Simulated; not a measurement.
Rock-salt RbF was calculated with r²SCAN0 (plane waves, PAW).

Run with plane-wave cutoff 520 eV, 8×8×8 k mesh, Fermi–Dirac smearing 0.01 eV, scalar-relativistic PAW data made under PBE.

Response to compression and expansion:

```json
[
 {"V (Å³/atom)": "20.988", "P (GPa)": "1.84", "direct gap at Γ (eV)": "9.283", "smallest gap on the k mesh (eV)": "9.045"},
 {"V (Å³/atom)": "21.541", "P (GPa)": "0.85", "direct gap at Γ (eV)": "9.135", "smallest gap on the k mesh (eV)": "8.937"},
 {"V (Å³/atom)": "22.175", "P (GPa)": "-0.11", "direct gap at Γ (eV)": "8.975", "smallest gap on the k mesh (eV)": "8.817"},
 {"V (Å³/atom)": "22.645", "P (GPa)": "-0.72", "direct gap at Γ (eV)": "8.863", "smallest gap on the k mesh (eV)": "8.732"},
 {"V (Å³/atom)": "23.198", "P (GPa)": "-1.34", "direct gap at Γ (eV)": "8.737", "smallest gap on the k mesh (eV)": "8.635"}
]
```

The fundamental gap (8.83 eV at the equilibrium volume, on the SCF mesh) lies elsewhere than Γ–Γ.

Measured, for comparison: band gap 10.3 eV (temperature not stated, no zero-point or thermal correction; as tabulated in Aguado et al. (1998), arXiv:cond-mat/9809176).

Spin–orbit coupling is not included.
